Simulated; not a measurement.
# CH5ClSi: single points with varied inputs, part 2 of 2

Gaussian basis; the settings change from run to run.

### 7 B3LYP5/6-31++G**

This run has atoms shaken by 0.08 Å, high accuracy.

Contents of in.yaml:

```yaml
crystal:
  periodic: [false, false, false]
  atoms:
    - {symbol: C, position_ang: [-0.657927, 0.683043, -0.189499]}
    - {symbol: Si, position_ang: [0.354226, -0.841589, 0.058057]}
    - {symbol: Cl, position_ang: [1.865602, -0.284741, 1.568633]}
    - {symbol: H, position_ang: [-1.565734, 0.549230, -0.943936]}
    - {symbol: H, position_ang: [-0.078577, 1.720994, -0.431227]}
    - {symbol: H, position_ang: [-0.991851, 1.045321, 0.677714]}
    - {symbol: H, position_ang: [1.152491, -1.092809, -1.214292]}
    - {symbol: H, position_ang: [-0.287647, -1.959729, 0.391306]}
basis:
  gaussian: {orbitals: "6-31++G**"}
hamiltonian: {xc: {name: B3LYP5}}
accuracy: high
```

Run with:

```bash
$ dft run in.yaml --threads 2 --pin off --events-out ev --progress --plain --max-ram 32768MiB --backend cpu
```

Standard output:

```text
Functional definition: B3LYP5
  name "B3LYP5"
  cite "Stephens, Devlin, Chabalowski & Frisch, J. Phys. Chem. 98, 11623 (1994) doi:10.1021/j100096a001"
  cite "Becke, Phys. Rev. A 38, 3098 (1988) doi:10.1103/PhysRevA.38.3098"
  cite "Lee, Yang & Parr, Phys. Rev. B 37, 785 (1988) doi:10.1103/PhysRevB.37.785"
  cite "Vosko, Wilk & Nusair, Can. J. Phys. 58, 1200 (1980) doi:10.1139/p80-159"
  parameter a0 = 0.2
  parameter ax = 0.72
  parameter ac = 0.81
  exchange = (1 - a0 - ax)*slater_x + ax*b88_x + a0*exact_x
  correlation = (1 - ac)*vwn5_c + ac*lyp_c
2014 factors; integrals over basis functions are off by at most 4.1e-9 eV
mean field evaluation 1: about -21508.2936 eV, gradient 5.4e1 eV
mean field evaluation 2: about -21503.7746 eV, gradient 6.3e1 eV
mean field evaluation 4: about -21515.2443 eV, gradient 2.2e0 eV
mean field evaluation 8: about -21515.3285 eV, gradient 7.0e-2 eV
mean field evaluation 16: about -21515.3285 eV, gradient 3.9e-6 eV
mean field -21515.32849586 eV, -790.6737386093 hartree, gradient 7.8e-8 eV, S^2 0.000000; 0 other end points of the search recorded, 0 dependent functions left out
reference -21515.32853938 eV, -790.6737402086 hartree; 21, 21 occupied and 74, 74 virtual orbitals, 2014 factors
Total energy: -21515.32853938 eV, -790.6737402086 hartree
```

Wall time 4.9 s (2 threads, shared host).

### 8 wPBEh/cc-pVDZ

This run has atoms shaken by 0.08 Å.

Contents of in.yaml:

```yaml
crystal:
  periodic: [false, false, false]
  atoms:
    - {symbol: C, position_ang: [-0.540096, 0.755159, -0.163203]}
    - {symbol: Si, position_ang: [0.525916, -0.849358, 0.037669]}
    - {symbol: Cl, position_ang: [1.955805, -0.375147, 1.491779]}
    - {symbol: H, position_ang: [-1.373068, 0.655069, -1.008167]}
    - {symbol: H, position_ang: [0.038539, 1.665577, -0.517726]}
    - {symbol: H, position_ang: [-1.141986, 1.012089, 0.687380]}
    - {symbol: H, position_ang: [1.144536, -1.101340, -1.206432]}
    - {symbol: H, position_ang: [-0.273342, -2.055246, 0.548716]}
basis:
  gaussian: {orbitals: cc-pVDZ}
hamiltonian: {xc: {name: wPBEh}}
```

Same command.

Standard output:

```text
Functional definition: wPBEh
  name "wPBEh"
  cite "Heyd, Scuseria & Ernzerhof, J. Chem. Phys. 118, 8207 (2003) doi:10.1063/1.1564060"
  cite "Krukau, Vydrov, Izmaylov & Scuseria, J. Chem. Phys. 125, 224106 (2006) doi:10.1063/1.2404663"
  cite "Heyd & Scuseria, J. Chem. Phys. 120, 7274 (2004) doi:10.1063/1.1668634"
  cite "Ernzerhof & Perdew, J. Chem. Phys. 109, 3313 (1998) doi:10.1063/1.476928"
  cite "Perdew, Burke & Ernzerhof, Phys. Rev. Lett. 77, 3865 (1996) doi:10.1103/PhysRevLett.77.3865"
  parent pbe
  parameter a = 0.25
  parameter omega = 0.11/bohr
  exchange = wpbe_x - a*pbe_x_sr(omega) + a*exact_x_sr(omega)
  correlation = pbe_c
723 factors; integrals over basis functions are off by at most 1.0e-3 eV
76 factors; integrals over basis functions are off by at most 6.0e-7 eV
mean field evaluation 1: about -21508.1132 eV, gradient 4.0e1 eV
mean field evaluation 2: about -21505.5478 eV, gradient 4.8e1 eV
mean field evaluation 4: about -21512.0626 eV, gradient 1.1e0 eV
mean field evaluation 8: about -21512.2021 eV, gradient 1.1e-1 eV
mean field evaluation 16: about -21512.2022 eV, gradient 3.0e-5 eV
mean field -21512.20216392 eV, -790.5588480296 hartree, gradient 3.0e-5 eV, S^2 0.000000; 0 other end points of the search recorded, 0 dependent functions left out
reference -21512.20219712 eV, -790.5588492496 hartree; 21, 21 occupied and 54, 54 virtual orbitals, 723 factors
Total energy: -21512.20219712 eV, -790.5588492496 hartree
```

Wall time 1.6 s (2 threads, shared host).

### 9 RPBE/def2-SVP

Set apart from the defaults: D3(BJ) with three-body dispersion, relativity set to none.

Contents of in.yaml:

```yaml
crystal:
  periodic: [false, false, false]
  atoms:
    - {symbol: C, position_ang: [-0.612048, 0.785387, -0.172981]}
    - {symbol: Si, position_ang: [0.439656, -0.728789, 0.049345]}
    - {symbol: Cl, position_ang: [1.888048, -0.363915, 1.471107]}
    - {symbol: H, position_ang: [-1.381260, 0.598876, -0.927632]}
    - {symbol: H, position_ang: [-0.006517, 1.632718, -0.500579]}
    - {symbol: H, position_ang: [-1.105778, 1.054797, 0.762754]}
    - {symbol: H, position_ang: [1.139105, -1.095528, -1.206346]}
    - {symbol: H, position_ang: [-0.361217, -1.883555, 0.524323]}
basis:
  gaussian: {orbitals: def2-SVP}
hamiltonian: {xc: {name: RPBE}, dispersion: d3bjatm, pseudopotentials: {relativity: none}}
```

Same command.

Standard output:

```text
Functional definition: RPBE
  name "RPBE"
  cite "Hammer, Hansen & Nørskov, Phys. Rev. B 59, 7413 (1999) doi:10.1103/PhysRevB.59.7413"
  cite "Perdew, Burke & Ernzerhof, Phys. Rev. Lett. 77, 3865 (1996) doi:10.1103/PhysRevLett.77.3865"
  parameter kappa = 0.804
  parameter beta = 0.06672455060314922
  exchange = rpbe_x(kappa = kappa, mu = beta*pi^2/3)
  correlation = pbe_c(beta = beta)
839 factors; their error is unknown
mean field evaluation 1: about -21505.0728 eV, gradient 4.9e1 eV
mean field evaluation 2: about -21497.5254 eV, gradient 6.7e1 eV
mean field evaluation 4: about -21511.1498 eV, gradient 2.4e0 eV
mean field evaluation 8: about -21511.1646 eV, gradient 2.9e-2 eV
mean field -21511.11117259 eV, -790.5187548378 hartree, gradient 7.7e-5 eV, S^2 0.000000; 0 other end points of the search recorded, 0 dependent functions left out
reference -21511.11120357 eV, -790.5187559763 hartree; 21, 21 occupied and 54, 54 virtual orbitals, 839 factors
Total energy: -21512.09525707 eV, -790.5549192755 hartree
```

Run time: 0.91 s. Hardware: 2 threads, shared host.

### 10 CCSD/6-31++G**

Set apart from the defaults: unrestricted orbitals, high accuracy.

Changes to in.yaml since step 9:

```diff
@@ -12,3 +12,6 @@
 basis:
-  gaussian: {orbitals: def2-SVP}
-hamiltonian: {xc: {name: RPBE}, dispersion: d3bjatm, pseudopotentials: {relativity: none}}
+  gaussian: {orbitals: "6-31++G**"}
+magnetization: {spin_polarized: true, initial_magnetization: 0}
+hamiltonian: {xc: {name: HF}}
+correlation: {method: ccsd}
+accuracy: high
```

The command is unchanged.

Standard output:

```text
Functional definition: HF
  name "HF"
  cite "Fock, Z. Phys. 61, 126 (1930) doi:10.1007/BF01340294"
  parent pbe
  exchange = exact_x
  correlation = 0
2021 factors; integrals over basis functions are off by at most 4.0e-9 eV
mean field evaluation 1: about -21474.2271 eV, gradient 2.0e1 eV
mean field evaluation 2: about -21474.2777 eV, gradient 2.0e1 eV
mean field evaluation 4: about -21476.3911 eV, gradient 1.5e0 eV
mean field evaluation 8: about -21476.4152 eV, gradient 4.0e-4 eV
mean field evaluation 16: about -21476.3324 eV, gradient 1.5e0 eV
mean field -21476.41521949 eV, -789.2437020793 hartree, gradient 4.3e-8 eV, S^2 0.000000; 0 other end points of the search recorded, 0 dependent functions left out
11 core orbitals not correlated: weight in the atoms' cores, before any rotation towards them, 1.000 or more for the frozen orbitals, at most 0.000 for the correlated occupied ones
reference -21476.41521949 eV, -789.2437020793 hartree; 10, 10 occupied and 74, 74 virtual orbitals, 2021 factors
second order -10.19155406 eV of doubles, -0.00000000 eV of singles
cycle   1  -11.06423906 eV  change   -8.7e-1 eV  update   6.6e-2
cycle   2  -11.35780256 eV  change   -2.9e-1 eV  update   2.0e-2
cycle   3  -11.39179241 eV  change   -3.4e-2 eV  update   6.2e-3
cycle   4  -11.39067449 eV  change    1.1e-3 eV  update   1.5e-3
cycle   5  -11.39020270 eV  change    4.7e-4 eV  update   4.2e-4
cycle   6  -11.39015132 eV  change    5.1e-5 eV  update   1.2e-4
cycle   7  -11.39015698 eV  change   -5.7e-6 eV  update   3.5e-5
cycle   8  -11.39016399 eV  change   -7.0e-6 eV  update   1.0e-5
cycle   9  -11.39016440 eV  change   -4.1e-7 eV  update   3.1e-6
cycle  10  -11.39016364 eV  change    7.6e-7 eV  update   1.1e-6
cycle  11  -11.39016370 eV  change   -6.4e-8 eV  update   3.7e-7
cycle  12  -11.39016384 eV  change   -1.4e-7 eV  update   1.1e-7
cycle  13  -11.39016388 eV  change   -3.6e-8 eV  update   4.3e-8
cycle  14  -11.39016390 eV  change   -2.0e-8 eV  update   2.2e-8
cycle  15  -11.39016396 eV  change   -6.0e-8 eV  update   9.8e-8
cycle  16  -11.39016398 eV  change   -2.7e-8 eV  update   2.1e-8
cycle  17  -11.39016399 eV  change   -6.3e-9 eV  update   5.3e-9
cycle  18  -11.39016399 eV  change  -6.4e-10 eV  update   1.6e-9
Total energy: -21487.80538348 eV, -789.6622828854 hartree
```

It took 22 s on 2 threads, shared host; peak memory 1.1 GiB.

⟨S²⟩ 0.000, T1 0.008.

### 11 The runs in one table

| level | charge | multiplicity | geometry | functions | energy (eV) | time |
| --- | --- | --- | --- | --- | --- | --- |
| SVWN5/x2c-TZVPPall | -1 | 2 | relaxed | 185 | -21491.775 | 7.5 s |
| RPA/6-31G* | 0 | 1 | relaxed | 63 | -21487.238 | 0.81 s |
| wB97M-V/cc-pVDZ | 0 | 1 | scaled | 75 | -21512.124 | 5.5 s |
| MP2/cc-pVTZ-DK | 0 | 1 | relaxed | 168 | -21547.152 | 3.2 s |
| revPBE0/ANO-RCC-VTZP | 0 | 1 | relaxed | 168 | -21574.094 | 2.5 min |
| B3LYP5/6-31++G** | 0 | 1 | shaken | 95 | -21515.329 | 4.9 s |
| wPBEh/cc-pVDZ | 0 | 1 | shaken | 75 | -21512.202 | 1.6 s |
| RPBE/def2-SVP | 0 | 1 | relaxed | 75 | -21512.095 | 0.91 s |
| CCSD/6-31++G** | 0 | 1 | relaxed | 95 | -21487.805 | 22 s |

### 12 What came out

What follows sums up all 2 parts.

| quantity | value |
| --- | --- |
| runs | 9 |
| quickest | RPA/6-31G*, 0.81 s |
| slowest | revPBE0/ANO-RCC-VTZP, 2.5 min |
| spread of total energies, same state and geometry | 86.9 eV |

In words: revPBE0/ANO-RCC-VTZP took 188 times as long as RPA/6-31G*. The jobs differ in tasks and options as well as level. The totals spread over 87 eV; they can't be compared across methods or bases. Some of these runs are scalar-relativistic and others not, which shifts the totals of all-electron atoms past neon by eV; core potentials, where a basis has them, take the core out of the total altogether. At the PBE0-D4/def2-TZVP geometry and in the same state, runs without warnings or point charges leave forces up to 0.17 eV/Å (revPBE0/ANO-RCC-VTZP), against 4.5 eV/Å where the atoms were moved.
